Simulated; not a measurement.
# AlO (doublet): PBE, r2SCAN, PBE0, B3LYP, r2SCAN0, wB97M-V, B2PLYP, RPA-PBE over vertical spin and charge gaps, cc-pVTZ, part 2 of 3

Gaussian basis; cc-pVTZ, all electrons in the functionals, frozen cores in the correlation of double hybrids and RPA.

## (13) PBE0, charge 1, triplet

File in.yaml:

```yaml
crystal:
  periodic: [false, false, false]
  atoms:
    - {symbol: Al, position_ang: [0.000000, 0.000000, 0.000000]}
    - {symbol: O, position_ang: [0.000000, 0.000000, 1.620001]}
basis:
  gaussian: {orbitals: cc-pVTZ}
total_charge: 1
magnetization: {spin_polarized: true, initial_magnetization: 2}
hamiltonian: {xc: {name: PBE0}}
output: {orbitals: {seedname: orbitals}}
```

Launch:

```
$ dft run in.yaml --threads 1 --pin off --events-out ev --progress --plain --max-ram 2393MiB
```

The program printed (excerpt; [...] marks lines left out):

```text
Functional definition: PBE0
  name "PBE0"
  cite "Adamo & Barone, J. Chem. Phys. 110, 6158 (1999) doi:10.1063/1.478522"
  cite "Perdew, Burke & Ernzerhof, Phys. Rev. Lett. 77, 3865 (1996) doi:10.1103/PhysRevLett.77.3865"
  parent pbe
[...]
452 factors; their error is unknown
[...]
mean field -8628.35027891 eV, -317.0860242440 hartree, gradient 2.5e-5 eV, S^2 2.004389; 1 other end points of the search recorded, 0 dependent functions left out
reference -8628.35030395 eV, -317.0860251641 hartree; 11, 9 occupied and 53, 55 virtual orbitals, 452 factors
Total energy: -8628.35030395 eV, -317.0860251641 hartree
```

Run time: 1.7 s. Hardware: 1 thread of Intel Xeon Platinum 8259CL at 2.50GHz, shared host.

From the report: ⟨S²⟩ of the determinant 2.004 (pure triplet: 2.00).

From charge 0, doublet: +9.872 eV.

The fields below are evaluated on a grid from the run's orbitals.

Frontier orbitals at PBE0/cc-pVTZ (alpha spin), with the share of their density that lies nearest to each atom:

```csv
orbital,energy (eV),lies on
HOMO,-15.22,Al1 85 %; O2 15 %
LUMO,-8.43,Al1 91 %; O2 9 %
```

ELF in a plane through or near 2 of the atoms.

Ten even steps from ' ' (0.00) to '@' (0.98):
```
                                                        
                                                        
          ..::======::                                  
        --**##%%%%##==..                                
      ..++%%@@@@@@%%++....                              
    ..++@@@@@@@@@@%%++::........  ........              
  ..--%%@@@@@@@@**==........::--------==--....          
  ::**@@@@@@@@##..        ::++**++**####**==::          
  --##@@@@@@@@--..==##**--..####**++%%%%%%**==..        
  ==##@@@@@@@@..--######**  %%**::--##@@%%##++::        
  ==##@@@@@@@@..--##**####  %%**::==##@@%%##++::        
  --##@@@@@@@@--::==##**--..####**++%%%%%%**==..        
  ::**@@@@@@@@##::......  ::++++++****##**==::          
  ..--%%@@@@@@@@**==::......::--------==--....          
    ..++@@@@@@@@@@%%++::........  ........              
      ..++%%@@@@@@%%++....                              
        --**##%%%%##==..                                
          ..::======::                                  
                                                        
                                                        
```
The map spans 6.8 Å across and 5.2 Å up, centred on the molecule. Atoms in the plane (x, y in Å): Al1 (-0.8, 0.0), O2 (0.8, 0.0).

On the surface of density 0.002 e/bohr³ the electrostatic potential runs from 3.77 V near O2 to 9.80 V near Al1.

The spin density lies nearest to O2 56 %; Al1 44 %.

## (14) B3LYP, charge 0, doublet

File in.yaml:

```yaml
crystal:
  periodic: [false, false, false]
  atoms:
    - {symbol: Al, position_ang: [0.000000, 0.000000, 0.000000]}
    - {symbol: O, position_ang: [0.000000, 0.000000, 1.620001]}
basis:
  gaussian: {orbitals: cc-pVTZ}
magnetization: {spin_polarized: true, initial_magnetization: 1}
hamiltonian: {xc: {name: B3LYP}}
```

The command is unchanged.

The program printed (excerpt; [...] marks lines left out):

```text
Functional definition: B3LYP
  name "B3LYP"
  cite "Stephens, Devlin, Chabalowski & Frisch, J. Phys. Chem. 98, 11623 (1994) doi:10.1021/j100096a001"
  cite "Becke, Phys. Rev. A 38, 3098 (1988) doi:10.1103/PhysRevA.38.3098"
  cite "Lee, Yang & Parr, Phys. Rev. B 37, 785 (1988) doi:10.1103/PhysRevB.37.785"
  cite "Vosko, Wilk & Nusair, Can. J. Phys. 58, 1200 (1980) doi:10.1139/p80-159"
[...]
452 factors; their error is unknown
[...]
mean field -8644.23102976 eV, -317.6696310733 hartree, gradient 6.2e-6 eV, S^2 0.758834; 1 other end points of the search recorded, 0 dependent functions left out
reference -8644.23120274 eV, -317.6696374305 hartree; 11, 10 occupied and 53, 54 virtual orbitals, 452 factors
Total energy: -8644.23120274 eV, -317.6696374305 hartree
```

Wall time 1.5 s (1 thread of Intel Xeon Platinum 8259CL at 2.50GHz, shared host).

From the report: ⟨S²⟩ of the determinant 0.759 (pure doublet: 0.75).

## (15) B3LYP, charge 0, quartet

Changes to in.yaml since step 14:

```diff
@@ -7,3 +7,3 @@
   gaussian: {orbitals: cc-pVTZ}
-magnetization: {spin_polarized: true, initial_magnetization: 1}
+magnetization: {spin_polarized: true, initial_magnetization: 3}
 hamiltonian: {xc: {name: B3LYP}}
```

The command is unchanged.

The program printed (excerpt; [...] marks lines left out):

```text
Functional definition: B3LYP
  name "B3LYP"
  cite "Stephens, Devlin, Chabalowski & Frisch, J. Phys. Chem. 98, 11623 (1994) doi:10.1021/j100096a001"
  cite "Becke, Phys. Rev. A 38, 3098 (1988) doi:10.1103/PhysRevA.38.3098"
  cite "Lee, Yang & Parr, Phys. Rev. B 37, 785 (1988) doi:10.1103/PhysRevB.37.785"
  cite "Vosko, Wilk & Nusair, Can. J. Phys. 58, 1200 (1980) doi:10.1139/p80-159"
[...]
452 factors; their error is unknown
[...]
mean field -8640.32727764 eV, -317.5261708289 hartree, gradient 1.7e-5 eV, S^2 3.753499; 5 other end points of the search recorded, 0 dependent functions left out
reference -8640.32745384 eV, -317.5261773043 hartree; 12, 9 occupied and 52, 55 virtual orbitals, 452 factors
Total energy: -8640.32745384 eV, -317.5261773043 hartree
```

It took 2.5 s on 1 thread of Intel Xeon Platinum 8259CL at 2.50GHz, shared host.

From the report: ⟨S²⟩ of the determinant 3.753 (pure quartet: 3.75).

From charge 0, doublet: +3.904 eV.

## (16) B3LYP, charge 1, singlet

Changes to in.yaml since step 15:

```diff
@@ -7,3 +7,4 @@
   gaussian: {orbitals: cc-pVTZ}
-magnetization: {spin_polarized: true, initial_magnetization: 3}
+total_charge: 1
+magnetization: {spin_polarized: true, initial_magnetization: 0}
 hamiltonian: {xc: {name: B3LYP}}
```

The command is unchanged.

The program printed (excerpt; [...] marks lines left out):

```text
Functional definition: B3LYP
  name "B3LYP"
  cite "Stephens, Devlin, Chabalowski & Frisch, J. Phys. Chem. 98, 11623 (1994) doi:10.1021/j100096a001"
  cite "Becke, Phys. Rev. A 38, 3098 (1988) doi:10.1103/PhysRevA.38.3098"
  cite "Lee, Yang & Parr, Phys. Rev. B 37, 785 (1988) doi:10.1103/PhysRevB.37.785"
  cite "Vosko, Wilk & Nusair, Can. J. Phys. 58, 1200 (1980) doi:10.1139/p80-159"
[...]
452 factors; their error is unknown
[...]
mean field -8634.10793070 eV, -317.2976140448 hartree, gradient 5.2e-6 eV, S^2 0.771192; 7 other end points of the search recorded, 0 dependent functions left out
reference -8634.10810597 eV, -317.2976204856 hartree; 10, 10 occupied and 54, 54 virtual orbitals, 452 factors
Total energy: -8634.10810597 eV, -317.2976204856 hartree
```

Run time: 7 s. Hardware: 1 thread of Intel Xeon Platinum 8259CL at 2.50GHz, shared host.

From the report: ⟨S²⟩ of the determinant 0.771 (pure singlet: 0.00). The determinant is far from a pure spin state, so its energy mixes those of several spin states (harmless only where they are near-degenerate, as at dissociation).

From charge 0, doublet: +10.123 eV.

## (17) B3LYP, charge 1, triplet

Changes to in.yaml since step 16:

```diff
@@ -8,3 +8,3 @@
 total_charge: 1
-magnetization: {spin_polarized: true, initial_magnetization: 0}
+magnetization: {spin_polarized: true, initial_magnetization: 2}
 hamiltonian: {xc: {name: B3LYP}}
```

The command is unchanged.

The program printed (excerpt; [...] marks lines left out):

```text
Functional definition: B3LYP
  name "B3LYP"
  cite "Stephens, Devlin, Chabalowski & Frisch, J. Phys. Chem. 98, 11623 (1994) doi:10.1021/j100096a001"
  cite "Becke, Phys. Rev. A 38, 3098 (1988) doi:10.1103/PhysRevA.38.3098"
  cite "Lee, Yang & Parr, Phys. Rev. B 37, 785 (1988) doi:10.1103/PhysRevB.37.785"
  cite "Vosko, Wilk & Nusair, Can. J. Phys. 58, 1200 (1980) doi:10.1139/p80-159"
[...]
452 factors; their error is unknown
[...]
mean field -8634.16908700 eV, -317.2998614972 hartree, gradient 4.7e-6 eV, S^2 2.004472; 1 other end points of the search recorded, 0 dependent functions left out
reference -8634.16925830 eV, -317.2998677923 hartree; 11, 9 occupied and 53, 55 virtual orbitals, 452 factors
Total energy: -8634.16925830 eV, -317.2998677923 hartree
```

It took 1.5 s on 1 thread of Intel Xeon Platinum 8259CL at 2.50GHz, shared host.

From the report: ⟨S²⟩ of the determinant 2.004 (pure triplet: 2.00).

From charge 0, doublet: +10.062 eV.

## (18) r2SCAN0, charge 0, doublet

File in.yaml:

```yaml
crystal:
  periodic: [false, false, false]
  atoms:
    - {symbol: Al, position_ang: [0.000000, 0.000000, 0.000000]}
    - {symbol: O, position_ang: [0.000000, 0.000000, 1.620001]}
basis:
  gaussian: {orbitals: cc-pVTZ}
magnetization: {spin_polarized: true, initial_magnetization: 1}
hamiltonian: {xc: {name: r2SCAN0}}
```

Launched as before.

The program printed (excerpt; [...] marks lines left out):

```text
Functional definition: r2SCAN0
  name "r2SCAN0"
  cite "Bursch, Neugebauer, Ehlert & Grimme, J. Chem. Phys. 156, 134105 (2022) doi:10.1063/5.0086040"
  cite "Furness, Kaplan, Ning, Perdew & Sun, J. Phys. Chem. Lett. 11, 8208 (2020) doi:10.1021/acs.jpclett.0c02405"
  cite "Furness, Kaplan, Ning, Perdew & Sun, J. Phys. Chem. Lett. 11, 9248 (2020) doi:10.1021/acs.jpclett.0c03077"
  parent r2scan
[...]
452 factors; their error is unknown
[...]
mean field -8641.27247341 eV, -317.5609061329 hartree, gradient 3.4e-5 eV, S^2 0.770761; 1 other end points of the search recorded, 0 dependent functions left out
reference -8641.27248416 eV, -317.5609065281 hartree; 11, 10 occupied and 53, 54 virtual orbitals, 452 factors
Total energy: -8641.27248416 eV, -317.5609065281 hartree
```

It took 3.7 s on 1 thread of Intel Xeon Platinum 8259CL at 2.50GHz, shared host.

From the report: ⟨S²⟩ of the determinant 0.771 (pure doublet: 0.75).

## (19) r2SCAN0, charge 1, triplet

Changes to in.yaml since step 18:

```diff
@@ -7,3 +7,4 @@
   gaussian: {orbitals: cc-pVTZ}
-magnetization: {spin_polarized: true, initial_magnetization: 1}
+total_charge: 1
+magnetization: {spin_polarized: true, initial_magnetization: 2}
 hamiltonian: {xc: {name: r2SCAN0}}
```

Launched as before.

The program printed (excerpt; [...] marks lines left out):

```text
Functional definition: r2SCAN0
  name "r2SCAN0"
  cite "Bursch, Neugebauer, Ehlert & Grimme, J. Chem. Phys. 156, 134105 (2022) doi:10.1063/5.0086040"
  cite "Furness, Kaplan, Ning, Perdew & Sun, J. Phys. Chem. Lett. 11, 8208 (2020) doi:10.1021/acs.jpclett.0c02405"
  cite "Furness, Kaplan, Ning, Perdew & Sun, J. Phys. Chem. Lett. 11, 9248 (2020) doi:10.1021/acs.jpclett.0c03077"
  parent r2scan
[...]
452 factors; their error is unknown
[...]
mean field -8631.60717931 eV, -317.2057131263 hartree, gradient 6.6e-6 eV, S^2 2.006179; 1 other end points of the search recorded, 0 dependent functions left out
reference -8631.60719003 eV, -317.2057135199 hartree; 11, 9 occupied and 53, 55 virtual orbitals, 452 factors
Total energy: -8631.60719003 eV, -317.2057135199 hartree
```

Wall time 2.6 s (1 thread of Intel Xeon Platinum 8259CL at 2.50GHz, shared host).

From the report: ⟨S²⟩ of the determinant 2.006 (pure triplet: 2.00).

From charge 0, doublet: +9.665 eV.

## (20) wB97M-V, charge 0, doublet

File in.yaml:

```yaml
crystal:
  periodic: [false, false, false]
  atoms:
    - {symbol: Al, position_ang: [0.000000, 0.000000, 0.000000]}
    - {symbol: O, position_ang: [0.000000, 0.000000, 1.620001]}
basis:
  gaussian: {orbitals: cc-pVTZ}
magnetization: {spin_polarized: true, initial_magnetization: 1}
hamiltonian: {xc: {name: wB97M-V}}
output: {forces: true, orbitals: {seedname: orbitals}}
```

The command is unchanged.

The program printed:

```text
Functional definition: wB97M-V
  name "wB97M-V"
  cite "Mardirossian & Head-Gordon, J. Chem. Phys. 144, 214110 (2016) doi:10.1063/1.4952647"
  cite "Becke, J. Chem. Phys. 107, 8554 (1997) doi:10.1063/1.475007"
  cite "Vydrov & Van Voorhis, J. Chem. Phys. 133, 244103 (2010) doi:10.1063/1.3521275"
  # Of w^i u^j: cxij and so on, Table III.
  parameter omega = 0.3/bohr
  parameter cx = 0.15
  parameter cx01 = 1.007
  parameter cx10 = 0.259
  parameter css00 = 0.443
  parameter css04 = -1.437
  parameter css10 = -4.535
  parameter css20 = -3.390
  parameter css43 = 4.278
  parameter cos00 = 1.000
  parameter cos10 = 1.358
  parameter cos20 = 2.924
  parameter cos21 = -8.812
  parameter cos60 = -1.390
  parameter cos61 = 9.142
  parameter b = 6.0
  parameter c = 0.01
  gx(w, u) = 1 - cx + cx01*u + cx10*w
  gss(w, u) = css00 + css04*u^4 + css10*w + css20*w^2 + css43*w^4*u^3
  gos(w, u) = cos00 + cos10*w + (cos20 + cos21*u)*w^2 + (cos60 + cos61*u)*w^6
  exchange = spin_sum(e_x_unif_sr(omega)*gx(b97_w, b97_u_x)) + cx*exact_x_sr(omega) + exact_x_lr(omega)
  correlation = spin_sum(e_c_pw_mod_same_spin*gss(b97_w, b97_u_same))
      + integral(e_c_pw_mod_opposite_spin*gos(b97_w_opposite, b97_u_opposite)) + vv10(b, c)
440 factors; their error is unknown
90 factors; integrals over basis functions are off by at most 8.9e-5 eV
mean field evaluation 1: about -8632.8725 eV, gradient 4.8e1 eV
mean field evaluation 2: about -8547.8470 eV, gradient 1.3e2 eV
mean field evaluation 4: about -8642.5798 eV, gradient 2.7e0 eV
mean field evaluation 8: about -8642.6462 eV, gradient 1.1e-1 eV
mean field evaluation 16: about -8642.6536 eV, gradient 1.4e-3 eV
mean field -8642.65359643 eV, -317.6116614676 hartree, gradient 1.1e-5 eV, S^2 0.759796; 1 other end points of the search recorded, 0 dependent functions left out
the calculation of the forces begins
reference -8642.65363142 eV, -317.6116627537 hartree; 11, 10 occupied and 53, 54 virtual orbitals, 440 factors
Total energy: -8642.65363142 eV, -317.6116627537 hartree
Atom 0 at     0.000000     0.000000     0.000000 Å, force    -0.000000     0.000000    -0.447272 eV/Å
Atom 1 at     0.000000     0.000000     1.620001 Å, force     0.000000     0.000000     0.447272 eV/Å
Dipole moment:     0.000000     0.000000    -0.877986 e Å
```

It took 9.5 s on 1 thread of Intel Xeon Platinum 8259CL at 2.50GHz, shared host.

From the report: ⟨S²⟩ of the determinant 0.760 (pure doublet: 0.75).

## (21) wB97M-V, charge 0, quartet

File in.yaml:

```yaml
crystal:
  periodic: [false, false, false]
  atoms:
    - {symbol: Al, position_ang: [0.000000, 0.000000, 0.000000]}
    - {symbol: O, position_ang: [0.000000, 0.000000, 1.620001]}
basis:
  gaussian: {orbitals: cc-pVTZ}
magnetization: {spin_polarized: true, initial_magnetization: 3}
hamiltonian: {xc: {name: wB97M-V}}
output: {orbitals: {seedname: orbitals}}
```

Launched as before.

The program printed (excerpt; [...] marks lines left out):

```text
Functional definition: wB97M-V
  name "wB97M-V"
  cite "Mardirossian & Head-Gordon, J. Chem. Phys. 144, 214110 (2016) doi:10.1063/1.4952647"
  cite "Becke, J. Chem. Phys. 107, 8554 (1997) doi:10.1063/1.475007"
  cite "Vydrov & Van Voorhis, J. Chem. Phys. 133, 244103 (2010) doi:10.1063/1.3521275"
  # Of w^i u^j: cxij and so on, Table III.
[...]
  gx(w, u) = 1 - cx + cx01*u + cx10*w
[...]
      + integral(e_c_pw_mod_opposite_spin*gos(b97_w_opposite, b97_u_opposite)) + vv10(b, c)
440 factors; their error is unknown
90 factors; integrals over basis functions are off by at most 8.9e-5 eV
[...]
mean field -8638.61088852 eV, -317.4630946925 hartree, gradient 5.2e-6 eV, S^2 3.753555; 4 other end points of the search recorded, 0 dependent functions left out
reference -8638.61091941 eV, -317.4630958276 hartree; 12, 9 occupied and 52, 55 virtual orbitals, 440 factors
Total energy: -8638.61091941 eV, -317.4630958276 hartree
```

Wall time 16 s (1 thread of Intel Xeon Platinum 8259CL at 2.50GHz, shared host).

From the report: ⟨S²⟩ of the determinant 3.754 (pure quartet: 3.75).

From charge 0, doublet: +4.043 eV.

## (22) wB97M-V, charge 1, singlet

Changes to in.yaml since step 21:

```diff
@@ -7,3 +7,4 @@
   gaussian: {orbitals: cc-pVTZ}
-magnetization: {spin_polarized: true, initial_magnetization: 3}
+total_charge: 1
+magnetization: {spin_polarized: true, initial_magnetization: 0}
 hamiltonian: {xc: {name: wB97M-V}}
```

Same command.

The program printed (excerpt; [...] marks lines left out):

```text
Functional definition: wB97M-V
  name "wB97M-V"
  cite "Mardirossian & Head-Gordon, J. Chem. Phys. 144, 214110 (2016) doi:10.1063/1.4952647"
  cite "Becke, J. Chem. Phys. 107, 8554 (1997) doi:10.1063/1.475007"
  cite "Vydrov & Van Voorhis, J. Chem. Phys. 133, 244103 (2010) doi:10.1063/1.3521275"
  # Of w^i u^j: cxij and so on, Table III.
[...]
  gx(w, u) = 1 - cx + cx01*u + cx10*w
[...]
      + integral(e_c_pw_mod_opposite_spin*gos(b97_w_opposite, b97_u_opposite)) + vv10(b, c)
440 factors; their error is unknown
90 factors; integrals over basis functions are off by at most 8.9e-5 eV
[...]
mean field -8632.65705129 eV, -317.2442952097 hartree, gradient 8.1e-6 eV, S^2 0.947061; 8 other end points of the search recorded, 0 dependent functions left out
reference -8632.65708760 eV, -317.2442965441 hartree; 10, 10 occupied and 54, 54 virtual orbitals, 440 factors
Total energy: -8632.65708760 eV, -317.2442965441 hartree
```

Run time: 23 s. Hardware: 1 thread of Intel Xeon Platinum 8259CL at 2.50GHz, shared host.

From the report: ⟨S²⟩ of the determinant 0.947 (pure singlet: 0.00). The determinant is far from a pure spin state, so its energy mixes those of several spin states (harmless only where they are near-degenerate, as at dissociation).

From charge 0, doublet: +9.997 eV.

## (23) wB97M-V, charge 1, triplet

Changes to in.yaml since step 22:

```diff
@@ -8,3 +8,3 @@
 total_charge: 1
-magnetization: {spin_polarized: true, initial_magnetization: 0}
+magnetization: {spin_polarized: true, initial_magnetization: 2}
 hamiltonian: {xc: {name: wB97M-V}}
```

Same command.

The program printed (excerpt; [...] marks lines left out):

```text
Functional definition: wB97M-V
  name "wB97M-V"
  cite "Mardirossian & Head-Gordon, J. Chem. Phys. 144, 214110 (2016) doi:10.1063/1.4952647"
  cite "Becke, J. Chem. Phys. 107, 8554 (1997) doi:10.1063/1.475007"
  cite "Vydrov & Van Voorhis, J. Chem. Phys. 133, 244103 (2010) doi:10.1063/1.3521275"
  # Of w^i u^j: cxij and so on, Table III.
[...]
  gx(w, u) = 1 - cx + cx01*u + cx10*w
[...]
      + integral(e_c_pw_mod_opposite_spin*gos(b97_w_opposite, b97_u_opposite)) + vv10(b, c)
440 factors; their error is unknown
90 factors; integrals over basis functions are off by at most 8.9e-5 eV
[...]
mean field -8632.78625755 eV, -317.2490434523 hartree, gradient 2.3e-5 eV, S^2 2.005818; 1 other end points of the search recorded, 0 dependent functions left out
reference -8632.78629334 eV, -317.2490447677 hartree; 11, 9 occupied and 53, 55 virtual orbitals, 440 factors
Total energy: -8632.78629334 eV, -317.2490447677 hartree
```

Run time: 6 s. Hardware: 1 thread of Intel Xeon Platinum 8259CL at 2.50GHz, shared host.

From the report: ⟨S²⟩ of the determinant 2.006 (pure triplet: 2.00).

From charge 0, doublet: +9.867 eV.

## (24) B2PLYP, charge 0, doublet

File in.yaml:

```yaml
crystal:
  periodic: [false, false, false]
  atoms:
    - {symbol: Al, position_ang: [0.000000, 0.000000, 0.000000]}
    - {symbol: O, position_ang: [0.000000, 0.000000, 1.620001]}
basis:
  gaussian: {orbitals: cc-pVTZ}
magnetization: {spin_polarized: true, initial_magnetization: 1}
hamiltonian: {xc: {name: B2PLYP}}
correlation: {electrons: outside_noble_gas}
```

Launched as before.

The program printed (excerpt; [...] marks lines left out):

```text
Functional definition: B2PLYP
  name "B2PLYP"
  cite "Grimme, J. Chem. Phys. 124, 034108 (2006) doi:10.1063/1.2148954"
  cite "Becke, Phys. Rev. A 38, 3098 (1988) doi:10.1103/PhysRevA.38.3098"
  cite "Lee, Yang & Parr, Phys. Rev. B 37, 785 (1988) doi:10.1103/PhysRevB.37.785"
[...]
402 factors; integrals over basis functions are off by at most 1.2e-3 eV
[...]
mean field -8636.56367004 eV, -317.3878608007 hartree, gradient 3.5e-6 eV, S^2 0.777598; 6 other end points of the search recorded, 0 dependent functions left out
6 core orbitals not correlated: weight in the atoms' cores, before any rotation towards them, 1.000 or more for the frozen orbitals, at most 0.000 for the correlated occupied ones
reference -8636.56377805 eV, -317.3878647702 hartree; 5, 4 occupied and 53, 54 virtual orbitals, 402 factors
second order -10.12364883 eV of doubles, -0.00000000 eV of singles
Total energy: -8639.29716324 eV, -317.4883148230 hartree
```

Run time: 5.5 s. Hardware: 1 thread of Intel Xeon Platinum 8259CL at 2.50GHz, shared host.

From the report: ⟨S²⟩ of the determinant 0.778 (pure doublet: 0.75).

## (25) B2PLYP, charge 0, quartet

Changes to in.yaml since step 24:

```diff
@@ -7,3 +7,3 @@
   gaussian: {orbitals: cc-pVTZ}
-magnetization: {spin_polarized: true, initial_magnetization: 1}
+magnetization: {spin_polarized: true, initial_magnetization: 3}
 hamiltonian: {xc: {name: B2PLYP}}
```

Launched as before.

The program printed (excerpt; [...] marks lines left out):

```text
Functional definition: B2PLYP
  name "B2PLYP"
  cite "Grimme, J. Chem. Phys. 124, 034108 (2006) doi:10.1063/1.2148954"
  cite "Becke, Phys. Rev. A 38, 3098 (1988) doi:10.1103/PhysRevA.38.3098"
  cite "Lee, Yang & Parr, Phys. Rev. B 37, 785 (1988) doi:10.1103/PhysRevB.37.785"
[...]
402 factors; integrals over basis functions are off by at most 1.2e-3 eV
[...]
mean field -8633.50512752 eV, -317.2754614365 hartree, gradient 2.4e-6 eV, S^2 3.755197; 6 other end points of the search recorded, 0 dependent functions left out
6 core orbitals not correlated: weight in the atoms' cores, before any rotation towards them, 1.000 or more for the frozen orbitals, at most 0.000 for the correlated occupied ones
reference -8633.50523553 eV, -317.2754654057 hartree; 6, 3 occupied and 52, 55 virtual orbitals, 402 factors
second order -6.98853178 eV of doubles, -0.00000000 eV of singles
Total energy: -8635.39213911 eV, -317.3448078333 hartree
```

Run time: 6 s. Hardware: 1 thread of Intel Xeon Platinum 8259CL at 2.50GHz, shared host.

From the report: ⟨S²⟩ of the determinant 3.755 (pure quartet: 3.75).

From charge 0, doublet: +3.905 eV.

(Part 2 of 3 ends here.)
